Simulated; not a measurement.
**N₂H+ (triplet): correlated methods under varied settings**

What do other methods and options give for N₂H+ (triplet) at this geometry, and how long do they take?

The runs use an electronic-structure code, Gaussian basis; the settings change from run to run.

13 further runs of the same task are left out: 1 for a mislabelled method, 4 that didn't finish, 8 set aside as unsound or not needed.

### 1 What is computed

The geometry is a PBE0/def2-TZVP stationary point (not a proven minimum) of the parent state, kept for this charge and spin.

3 atoms, charge 1, spin multiplicity 3.

Atoms are counted from 1 here; the program's logs count them from 0.

Bond lengths: N1–N2 1.165 Å, N1–H3 1.057 Å. Angles: N2–N1–H3 117.5°.

### 2 CASSCF(8,5)/cc-pVDZ

Input file in.yaml:

```yaml
crystal:
  periodic: [false, false, false]
  atoms:
    - {symbol: N, position_ang: [0.000000, -0.129220, 0.530635]}
    - {symbol: N, position_ang: [0.000000, 0.078417, -0.615382]}
    - {symbol: H, position_ang: [0.000000, 0.705987, 1.177680]}
basis:
  gaussian: {orbitals: cc-pVDZ}
total_charge: 1
magnetization: {spin_polarized: false, initial_magnetization: 2}
correlation: {active_space: {window: {electrons: 8, orbitals: 5}}}
accuracy: high
scf: {lower_state_search: off}
output: {forces: true}
```

Run with:

```console
$ dft run in.yaml --threads 1 --pin off --events-out ev --progress --plain --max-ram 2393MiB
```

Log:

```text
Functional definition: HF
  name "HF"
  cite "Fock, Z. Phys. 61, 126 (1930) doi:10.1007/BF01340294"
  parent pbe
  exchange = exact_x
  correlation = 0
these checks for a lower state are left out or cut short: stability, starts, cluster_reference, orbital_swaps, neighbouring_geometries, increment
680 factors; integrals over basis functions are off by at most 2.9e-9 eV
mean field evaluation 1: about -2963.3467 eV, gradient 1.6e1 eV
mean field evaluation 2: about -2963.3493 eV, gradient 1.6e1 eV
mean field evaluation 4: about -2964.5205 eV, gradient 3.4e0 eV
mean field evaluation 8: about -2965.0442 eV, gradient 9.5e-1 eV
mean field evaluation 16: about -2965.0660 eV, gradient 3.7e-6 eV
mean field -2965.06596903 eV, -108.9641645680 hartree, gradient 2.4e-8 eV, S^2 2.000000; 0 other end points of the search recorded, 0 dependent functions left out
reference -2965.06596903 eV, -108.9641645680 hartree; 8, 6 occupied and 25, 27 virtual orbitals, 680 factors
state -2965.07606448 eV, -108.9645355688 hartree
the calculation of the forces begins
Total energy: -2965.07606448 eV, -108.9645355688 hartree
Atom 0 at     0.000000    -0.129220     0.530635 Å, force     0.000000     0.760895     5.525784 eV/Å
Atom 1 at     0.000000     0.078417    -0.615382 Å, force    -0.000000     0.201466    -5.993913 eV/Å
Atom 2 at     0.000000     0.705987     1.177680 Å, force    -0.000000    -0.962360     0.468129 eV/Å
Dipole moment:     0.000000     0.085821     0.453725 e Å
Checks for a lower state left out: stability, starts, cluster_reference, orbital_swaps, neighbouring_geometries, increment
```

Wall time 0.42 s (1 thread of Arm Neoverse V1, shared host).

From the report: 25 determinants; active occupations 2.00, 2.00, 2.00, 1.00, 1.00.

### 3 HF/6-31G

Input file in.yaml:

```yaml
crystal:
  periodic: [false, false, false]
  atoms:
    - {symbol: N, position_ang: [0.000000, -0.129220, 0.530635]}
    - {symbol: N, position_ang: [0.000000, 0.078417, -0.615382]}
    - {symbol: H, position_ang: [0.000000, 0.705987, 1.177680]}
basis:
  gaussian: {orbitals: 6-31G}
total_charge: 1
magnetization: {spin_polarized: true, initial_magnetization: 2}
hamiltonian: {xc: hf}
output: {forces: true, orbitals: {seedname: orbitals}}
```

Same command.

Log, shortened:

```text
Functional definition: HF
  name "HF"
  cite "Fock, Z. Phys. 61, 126 (1930) doi:10.1007/BF01340294"
  parent pbe
[...]
300 factors; integrals over basis functions are off by at most 2.3e-4 eV
[...]
mean field -2963.00294090 eV, -108.8883496825 hartree, gradient 2.2e-5 eV, S^2 2.025462; 1 other end points of the search recorded, 0 dependent functions left out
[...]
reference -2963.00294090 eV, -108.8883496825 hartree; 8, 6 occupied and 12, 14 virtual orbitals, 300 factors
Total energy: -2963.00294090 eV, -108.8883496825 hartree
Atom 0 at     0.000000    -0.129220     0.530635 Å, force     0.000000     1.107512     7.809483 eV/Å
Atom 1 at     0.000000     0.078417    -0.615382 Å, force    -0.000000     0.384076    -8.154075 eV/Å
Atom 2 at     0.000000     0.705987     1.177680 Å, force     0.000000    -1.491588     0.344592 eV/Å
Dipole moment:     0.000000     0.098142     0.470471 e Å
```

It took 0.24 s on 1 thread of Arm Neoverse V1, shared host.

From the report: ⟨S²⟩ of the determinant 2.025 (pure triplet: 2.00).

### 4 MP2 on ROHF/cc-pVDZ

Input file in.yaml:

```yaml
crystal:
  periodic: [false, false, false]
  atoms:
    - {symbol: N, position_ang: [0.000000, -0.129220, 0.530635]}
    - {symbol: N, position_ang: [0.000000, 0.078417, -0.615382]}
    - {symbol: H, position_ang: [0.000000, 0.705987, 1.177680]}
basis:
  gaussian: {orbitals: cc-pVDZ, fitting: {mean_field: def2-universal-jkfit}}
total_charge: 1
magnetization: {spin_polarized: false, initial_magnetization: 2}
correlation: {method: mp2, electrons: outside_noble_gas}
```

Same command.

Log, shortened:

```text
Functional definition: HF
  name "HF"
  cite "Fock, Z. Phys. 61, 126 (1930) doi:10.1007/BF01340294"
  parent pbe
[...]
172 factors; integrals over basis functions are off by at most 2.3e-1 eV
[...]
mean field -2965.06429644 eV, -108.9641031014 hartree, gradient 2.2e-6 eV, S^2 2.000000; 12 other end points of the search recorded, 0 dependent functions left out
[...]
2 core orbitals not correlated: weight in the atoms' cores, before any rotation towards them, 1.000 or more for the frozen orbitals, at most 0.000 for the correlated occupied ones
reference -2965.06429644 eV, -108.9641031014 hartree; 6, 4 occupied and 25, 27 virtual orbitals, 172 factors
second order -6.63840645 eV of doubles, -0.10940983 eV of singles
Total energy: -2971.81211272 eV, -109.2120807758 hartree
```

Wall time 0.81 s (1 thread of Arm Neoverse V1, shared host).

### 5 BCCD on UHF/cc-pVDZ

Input file in.yaml:

```yaml
crystal:
  periodic: [false, false, false]
  atoms:
    - {symbol: N, position_ang: [0.000000, -0.129220, 0.530635]}
    - {symbol: N, position_ang: [0.000000, 0.078417, -0.615382]}
    - {symbol: H, position_ang: [0.000000, 0.705987, 1.177680]}
basis:
  gaussian: {orbitals: cc-pVDZ}
total_charge: 1
magnetization: {spin_polarized: true, initial_magnetization: 2}
correlation: {method: bccd, electrons: all}
```

Launched as before.

Log, shortened:

```text
Functional definition: HF
  name "HF"
  cite "Fock, Z. Phys. 61, 126 (1930) doi:10.1007/BF01340294"
  parent pbe
[...]
319 factors; integrals over basis functions are off by at most 1.6e-3 eV
[...]
mean field -2965.22399890 eV, -108.9699720585 hartree, gradient 1.9e-6 eV, S^2 2.023656; 15 other end points of the search recorded, 0 dependent functions left out
determinant -2965.22399890 eV, -108.9699720585 hartree, with singles and doubles -2972.83759042 eV, -109.2497663862 hartree
determinant -2964.46386150 eV, -108.9420375242 hartree, with singles and doubles -2971.68046821 eV, -109.2072429295 hartree
determinant -2963.87109288 eV, -108.9202536795 hartree, with singles and doubles -2971.12852266 eV, -109.1869593045 hartree
determinant -2963.28703711 eV, -108.8987900256 hartree, with singles and doubles -2971.29907007 eV, -109.1932268063 hartree
determinant -2963.24486455 eV, -108.8972402128 hartree, with singles and doubles -2970.61263197 eV, -109.1680006715 hartree
determinant -2962.66473416 eV, -108.8759208141 hartree, with singles and doubles -2970.47106656 eV, -109.1627982385 hartree
determinant -2962.45187841 eV, -108.8680985095 hartree, with singles and doubles -2970.64353323 eV, -109.1691362719 hartree
reference -2965.22399890 eV, -108.9699720585 hartree; 8, 6 occupied and 25, 27 virtual orbitals, 319 factors
second order -6.62714307 eV of doubles, -0.00000000 eV of singles
cycle   1  -7.62624049 eV  change   -1.3e-2 eV  update   3.1e-2
[...]
cycle  17  -7.64708071 eV  change    1.2e-7 eV  update   3.9e-6
WARN: the results are in doubt because among natural orbitals full CI differs from the method by -0.122 eV
Total energy: -2972.87107961 eV, -109.2509970912 hartree
In doubt: among natural orbitals full CI differs from the method by -0.122 eV
```

Wall time 2.8 s (1 thread of Arm Neoverse V1, shared host).

From the report: ⟨S²⟩ of the determinant 2.024 (pure triplet: 2.00); correlation -7.6471 eV; largest double amplitude 0.13. Mind the lines of doubt at the end of the log.

### 6 MP2 on ROHF/def2-mTZVP

Input file in.yaml:

```yaml
crystal:
  periodic: [false, false, false]
  atoms:
    - {symbol: N, position_ang: [0.000000, -0.129220, 0.530635]}
    - {symbol: N, position_ang: [0.000000, 0.078417, -0.615382]}
    - {symbol: H, position_ang: [0.000000, 0.705987, 1.177680]}
basis:
  gaussian: {orbitals: def2-mTZVP}
total_charge: 1
magnetization: {spin_polarized: false, initial_magnetization: 2}
correlation: {method: mp2, electrons: all}
scf: {lower_state_search: full}
```

Same command.

Log, shortened:

```text
Functional definition: HF
  name "HF"
  cite "Fock, Z. Phys. 61, 126 (1930) doi:10.1007/BF01340294"
  parent pbe
[...]
347 factors; integrals over basis functions are off by at most 9.8e-4 eV
[...]
mean field -2965.60476561 eV, -108.9839649771 hartree, gradient 1.9e-6 eV, S^2 2.000000; 17 other end points of the search recorded, 0 dependent functions left out
[...]
reference -2965.60476561 eV, -108.9839649771 hartree; 8, 6 occupied and 33, 35 virtual orbitals, 347 factors
second order -7.83949819 eV of doubles, -0.11197950 eV of singles
Total energy: -2973.55624330 eV, -109.2761763924 hartree
```

It took 1.3 s on 1 thread of Arm Neoverse V1, shared host.

### 7 MRCISD+Q(relaxed)(2,3)/6-31G

in.yaml: that of step 6 with these lines changed.

```diff
@@ -7,6 +7,6 @@
 basis:
-  gaussian: {orbitals: def2-mTZVP}
+  gaussian: {orbitals: 6-31G}
 total_charge: 1
 magnetization: {spin_polarized: false, initial_magnetization: 2}
-correlation: {method: mp2, electrons: all}
-scf: {lower_state_search: full}
+correlation: {method: fic_mrcisd_q_relaxed, electrons: valence, active_space: {window: {electrons: 2, orbitals: 3}}}
+accuracy: high
```

Launched as before.

Log, shortened:

```text
Functional definition: HF
  name "HF"
  cite "Fock, Z. Phys. 61, 126 (1930) doi:10.1007/BF01340294"
  parent pbe
[...]
475 factors; integrals over basis functions are off by at most 3.3e-9 eV
[...]
mean field -2962.95206939 eV, -108.8864801889 hartree, gradient 3.1e-8 eV, S^2 2.000000; 11 other end points of the search recorded, 0 dependent functions left out
reference -2962.95206939 eV, -108.8864801889 hartree; 8, 6 occupied and 12, 14 virtual orbitals, 475 factors
state -2962.95206939 eV, -108.8864801889 hartree
contracted CI cycle   1: correlation 0.00000000 eV, 0.0000000000 hartree, residual 1.88e1 eV
contracted CI cycle   2: correlation -4.40686545 eV, -0.1619493182 hartree, residual 3.86e0 eV
contracted CI cycle   3: correlation -4.76101238 eV, -0.1749639780 hartree, residual 1.86e0 eV
contracted CI cycle   4: correlation -4.84739648 eV, -0.1781385351 hartree, residual 9.01e-1 eV
[...]
contracted CI cycle  16: correlation -4.88954280 eV, -0.1796873837 hartree, residual 7.04e-5 eV
contracted CI cycle  17: correlation -4.88954280 eV, -0.1796873837 hartree, residual 2.64e-5 eV
contracted CI cycle  18: correlation -4.88954280 eV, -0.1796873837 hartree, residual 1.22e-5 eV
contracted CI cycle  19: correlation -4.88954280 eV, -0.1796873837 hartree, residual 7.47e-6 eV
contracted CI cycle  20: correlation -4.88954280 eV, -0.1796873837 hartree, residual 4.91e-6 eV
contracted CI cycle  21: correlation -4.88954280 eV, -0.1796873837 hartree, residual 1.98e-6 eV
contracted CI cycle  22: correlation -4.88954280 eV, -0.1796873837 hartree, residual 7.80e-7 eV
contracted CI cycle  23: correlation -4.88954280 eV, -0.1796873837 hartree, residual 3.12e-7 eV
contracted CI cycle  24: correlation -4.88954280 eV, -0.1796873837 hartree, residual 1.06e-7 eV
state -2962.95206939 eV, -108.8864801889 hartree; corrected -2968.48299866 eV, -109.0897380906 hartree
WARN: 1 active orbitals are nearly empty or full. The corrections depend on them more than the energy does, and are more stable in an active space without them
Total energy: -2968.48299866 eV, -109.0897380906 hartree
```

It took 1 s on 1 thread of Arm Neoverse V1, shared host.

From the report: 5 determinants; active occupations 1.00, 1.00, 0.00. The report marks this result as in doubt.

### 8 CCSDT(Q) on ROHF/cc-pVDZ

Input file in.yaml:

```yaml
crystal:
  periodic: [false, false, false]
  atoms:
    - {symbol: N, position_ang: [0.000000, -0.129220, 0.530635]}
    - {symbol: N, position_ang: [0.000000, 0.078417, -0.615382]}
    - {symbol: H, position_ang: [0.000000, 0.705987, 1.177680]}
basis:
  gaussian: {orbitals: cc-pVDZ, point_charges: [{charge: 0.50, position_ang: [3.402, -0.548, 0.227]}]}
total_charge: 1
magnetization: {spin_polarized: false, initial_magnetization: 2}
correlation: {method: ccsdt_q, electrons: valence}
scf: {lower_state_search: full}
```

Same command.

Log, shortened:

```text
Functional definition: HF
  name "HF"
  cite "Fock, Z. Phys. 61, 126 (1930) doi:10.1007/BF01340294"
  parent pbe
[...]
599 factors; integrals over basis functions are off by at most 1.4e-7 eV
[...]
mean field -2963.07092756 eV, -108.8908481464 hartree, gradient 2.8e-6 eV, S^2 2.000000; 18 other end points of the search recorded, 0 dependent functions left out
[...]
determinant -2963.07092756 eV, -108.8908481464 hartree, with singles and doubles -2970.75641857 eV, -109.1732847313 hartree
determinant -2962.21122906 eV, -108.8592548092 hartree, with singles and doubles -2969.51369601 eV, -109.1276155198 hartree
determinant -2961.61422370 eV, -108.8373152669 hartree, with singles and doubles -2969.02750055 eV, -109.1097481661 hartree
determinant -2960.53704082 eV, -108.7977295260 hartree, with singles and doubles -2968.43606636 eV, -109.0880133603 hartree
determinant -2960.22747617 eV, -108.7863532351 hartree, with singles and doubles -2968.61149804 eV, -109.0944603557 hartree
2 core orbitals not correlated: weight in the atoms' cores, before any rotation towards them, 1.000 or more for the frozen orbitals, at most 0.000 for the correlated occupied ones
reference -2963.07092756 eV, -108.8908481464 hartree; 6, 4 occupied and 25, 27 virtual orbitals, 599 factors
second order -6.62792645 eV of doubles, -0.11043339 eV of singles
cycle   1  -7.15188595 eV  change   -4.1e-1 eV  update   8.7e-2
[...]
cycle  32  -8.11950692 eV  change   -8.4e-7 eV  update   5.5e-7
perturbative correction -0.03618573 eV, -0.0013298009 hartree
Total energy: -2971.22662021 eV, -109.1905643230 hartree
```

Wall time 20 s (1 thread of Arm Neoverse V1, shared host).

From the report: correlation -8.1557 eV; T1 0.092; largest double amplitude 0.21.

### 9 CCSDTQ on ROHF/STO-3G

Input file in.yaml:

```yaml
crystal:
  periodic: [false, false, false]
  atoms:
    - {symbol: N, position_ang: [0.000000, -0.129220, 0.530635]}
    - {symbol: N, position_ang: [0.000000, 0.078417, -0.615382]}
    - {symbol: H, position_ang: [0.000000, 0.705987, 1.177680]}
basis:
  gaussian: {orbitals: STO-3G}
total_charge: 1
magnetization: {spin_polarized: false, initial_magnetization: 2}
correlation: {method: ccsdtq, electrons: valence, diis_vectors: 2}
```

Same command.

Log, shortened:

```text
Functional definition: HF
  name "HF"
  cite "Fock, Z. Phys. 61, 126 (1930) doi:10.1007/BF01340294"
  parent pbe
[...]
168 factors; integrals over basis functions are off by at most 2.4e-8 eV
[...]
mean field -2926.85929405 eV, -107.5600951599 hartree, gradient 2.1e-6 eV, S^2 2.000000; 9 other end points of the search recorded, 0 dependent functions left out
[...]
determinant -2926.85929405 eV, -107.5600951599 hartree, with singles and doubles -2930.43500910 eV, -107.6915002643 hartree
determinant -2925.53531737 eV, -107.5114399144 hartree, with singles and doubles -2928.24795818 eV, -107.6111276253 hartree
determinant -2925.00326857 eV, -107.4918874814 hartree, with singles and doubles -2927.71084350 eV, -107.5913890250 hartree
determinant -2924.59056616 eV, -107.4767209475 hartree, with singles and doubles -2928.46971976 eV, -107.6192772132 hartree
determinant -2924.34391435 eV, -107.4676566608 hartree, with singles and doubles -2927.97788149 eV, -107.6012024901 hartree
determinant -2924.16430008 eV, -107.4610559581 hartree, with singles and doubles -2928.09855940 eV, -107.6056373215 hartree
2 core orbitals not correlated: weight in the atoms' cores, before any rotation towards them, 1.000 or more for the frozen orbitals, at most 0.000 for the correlated occupied ones
reference -2926.85929405 eV, -107.5600951599 hartree; 6, 4 occupied and 3, 5 virtual orbitals, 168 factors
second order -2.46444853 eV of doubles, -0.00542145 eV of singles
cycle   1  -2.85135911 eV  change   -3.8e-1 eV  update   8.4e-2
[...]
cycle  38  -3.69530187 eV  change    6.2e-7 eV  update   1.3e-7
Total energy: -2930.55459592 eV, -107.6958949988 hartree
```

It took 22 s on 1 thread of Arm Neoverse V1, shared host.

From the report: correlation -3.6953 eV; T1 0.092; largest double amplitude 0.21.

### 10 CCSDT on UHF/cc-pVDZ

Input file in.yaml:

```yaml
crystal:
  periodic: [false, false, false]
  atoms:
    - {symbol: N, position_ang: [0.000000, -0.129220, 0.530635]}
    - {symbol: N, position_ang: [0.000000, 0.078417, -0.615382]}
    - {symbol: H, position_ang: [0.000000, 0.705987, 1.177680]}
basis:
  gaussian: {orbitals: cc-pVDZ}
total_charge: 1
magnetization: {spin_polarized: true, initial_magnetization: 2}
correlation: {method: ccsdt, electrons: valence}
output: {forces: true}
```

Launched as before.

Log, shortened:

```text
Functional definition: HF
  name "HF"
  cite "Fock, Z. Phys. 61, 126 (1930) doi:10.1007/BF01340294"
  parent pbe
[...]
599 factors; integrals over basis functions are off by at most 1.4e-7 eV
[...]
mean field -2965.22402168 eV, -108.9699728957 hartree, gradient 1.9e-6 eV, S^2 2.023656; 15 other end points of the search recorded, 0 dependent functions left out
determinant -2965.22402168 eV, -108.9699728957 hartree, with singles and doubles -2972.73601899 eV, -109.2460337050 hartree
determinant -2964.46389147 eV, -108.9420386258 hartree, with singles and doubles -2971.57881148 eV, -109.2035071136 hartree
determinant -2963.87111907 eV, -108.9202546419 hartree, with singles and doubles -2971.02700496 eV, -109.1832285979 hartree
determinant -2963.28706449 eV, -108.8987910319 hartree, with singles and doubles -2971.19495681 eV, -109.1894007146 hartree
[...]
determinant -2962.45190974 eV, -108.8680996607 hartree, with singles and doubles -2970.54033522 eV, -109.1653438147 hartree
2 core orbitals not correlated: weight in the atoms' cores, before any rotation towards them, 1.000 or more for the frozen orbitals, at most 0.000 for the correlated occupied ones
reference -2965.22402168 eV, -108.9699728957 hartree; 6, 4 occupied and 25, 27 virtual orbitals, 599 factors
second order -6.51414983 eV of doubles, -0.00000000 eV of singles
cycle   1  -6.94825201 eV  change   -4.3e-1 eV  update   8.7e-2
[...]
cycle  28  -7.96557524 eV  change   -2.0e-7 eV  update   1.5e-7
[...]
Total energy: -2973.18959692 eV, -109.2627023866 hartree
Atom 0 at     0.000000    -0.129220     0.530635 Å, force     0.000000    -1.502489     7.777196 eV/Å
Atom 1 at     0.000000     0.078417    -0.615382 Å, force     0.000000     1.268826    -8.274239 eV/Å
Atom 2 at     0.000000     0.705987     1.177680 Å, force    -0.000000     0.233663     0.497043 eV/Å
Dipole moment:     0.000000     0.118114     0.324021 e Å
```

Wall time 64 s (1 thread of Arm Neoverse V1, shared host); peak memory 0.54 GiB.

From the report: ⟨S²⟩ of the determinant 2.024 (pure triplet: 2.00); correlation -7.9656 eV; T1 0.093; largest double amplitude 0.22.

### 11 All runs side by side

 † marks a result that the program doubts.

| level | correlated | functions | energy (eV) | time |
| --- | --- | --- | --- | --- |
| CASSCF(8,5)/cc-pVDZ |  | 33 | -2965.0761 | 0.42 s |
| HF/6-31G |  | 20 | -2963.0029 | 0.24 s |
| MP2 on ROHF/cc-pVDZ | outside noble gas | 33 | -2971.8121 | 0.81 s |
| BCCD on UHF/cc-pVDZ † | all | 33 | -2972.8711 | 2.8 s |
| MP2 on ROHF/def2-mTZVP | all | 41 | -2973.5562 | 1.3 s |
| MRCISD+Q(relaxed)(2,3)/6-31G † | valence | 20 | -2968.4830 | 1 s |
| CCSDT(Q) on ROHF/cc-pVDZ (beside a point charge) | valence | 33 | -2971.2266 | 20 s |
| CCSDTQ on ROHF/STO-3G | valence | 11 | -2930.5546 | 22 s |
| CCSDT on UHF/cc-pVDZ | valence | 33 | -2973.1896 | 64 s |

### 12 Results

| quantity | value |
| --- | --- |
| runs | 9 |
| quickest | HF/6-31G, 0.24 s |
| slowest | CCSDT on UHF/cc-pVDZ, 64 s |

In words: Total energies in different bases, with other cores or another treatment of relativity can't be set against each other. CCSDT on UHF/cc-pVDZ took 267 times as long as HF/6-31G; the jobs differ in more than the method.
